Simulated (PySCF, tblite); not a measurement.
# CF3C≡CH (C3HF3): infrared bands, NMR shifts and spin-spin couplings

Wanted: the infrared bands, NMR shifts and spin-spin couplings of CF3C≡CH (C3HF3) (`C#CC(F)(F)F`), by calculation.

The runs use tblite 0.8.0 and PySCF 2.14.0, with density-fitted response routines of our own; the level of theory stands in each step. All values are computed, except where a source is named. Atoms count from 0, in the outputs and in this text.

## 1. The molecule as given

7 atoms, charge 0, multiplicity 1; geometry from: GFN2-xTB.

Bonds of the start (Å): C0–C1 1.20, C1–C2 1.46, C2–F3 1.34, C2–F4 1.34, C2–F5 1.34, C0–H6 1.05.

## 2. Vibrational analysis with GFN2-xTB

The job: settings as JSON, then the geometry in Å.

```
{"job": {"kind": "ir", "xc": "GFN2-xTB", "basis": "xTB"}, "charge": 0, "multiplicity": 1}
C      1.747063    -0.137624     0.013814
C      0.554807    -0.043446     0.001916
C     -0.898499     0.071844    -0.012932
F     -1.446711    -0.629482    -1.016353
F     -1.448937    -0.379198     1.123974
F     -1.298998     1.343351    -0.161843
H      2.794607    -0.220541     0.024346
```

**Question.** This job is followed by: GIAO PBE0/pcSseg-1 NMR shielding, non-relativistic, gas phase; B3LYP/pcJ-1 indirect spin-spin coupling, non-relativistic, gas phase. What will the session give for the following? strongest single infrared mode (GFN2-xTB); zero-point energy (GFN2-xTB); ¹³C shifts against TMS (PBE0/pcSseg-1); ¹H shifts against TMS (PBE0/pcSseg-1); ¹⁹F shifts against CFCl3 (PBE0/pcSseg-1, means over atoms taken as alike); largest coupling of the table (B3LYP/pcJ-1).

The runs gave:

| quantity | value |
| --- | --- |
| strongest single infrared mode (GFN2-xTB) | 1043 cm⁻¹, 354 km/mol |
| zero-point energy (GFN2-xTB) | 19.7 kcal/mol |
| ¹³C shifts against TMS (PBE0/pcSseg-1) | 122.8, 84.2, 75.4 ppm |
| ¹H shifts against TMS (PBE0/pcSseg-1) | 2.29 ppm |
| ¹⁹F shifts against CFCl3 (PBE0/pcSseg-1, means over atoms taken as alike) | -63.1 ppm |
| measured, and computed on the same scale | F3 δ -52.1, -63.1 ppm |
| largest coupling of the table (B3LYP/pcJ-1) | ¹J(C,F) C2–F3, -327.5 Hz |

In words: All 15 modes are real, so the xTB geometry is a minimum. GFN2-xTB is a fitted tight-binding method: band positions and strengths are rough. Its intensities can rank the bands wrongly. At PBE0/pcSseg-1: Shielding is most anisotropic at C1 (span 282 ppm, paramagnetic term -149 ppm). The one measured ¹⁹F shift is missed by -11.0 ppm (computed less measured, unscaled). Vibration, temperature and solvent are missing from the calculation, so part of the miss against the measured shifts is not the functional's. Of the pairs tabulated at B3LYP/pcJ-1, C2–F3 (mean over like pairs) couples most strongly (-327.5 Hz; Fermi contact -301.3 Hz). Density functionals describe couplings to fluorine poorly, F–F couplings above all, so those rows are rough.

**Sources of the measured values.**

From G. Saielli, R. Bini, A. Bagno, Computational 19F NMR. 2. Organic compounds, RSC Adv. 2014, ESI (exp. from Berger-Braun-Kalinowski 1994 and Everett 1995): ¹⁹F shift of F3, F4, F5 against CFCl3 (phase not stated) -52.1 ppm.

Wall times with 7 atoms in the input, where recorded: PBE0/pcSseg-1 NMR shielding, 6.9 s; B3LYP/pcJ-1 indirect spin-spin coupling, 23 s. They ran on one thread (processor not recorded). The times give a sense of scale, and aren't a controlled comparison.
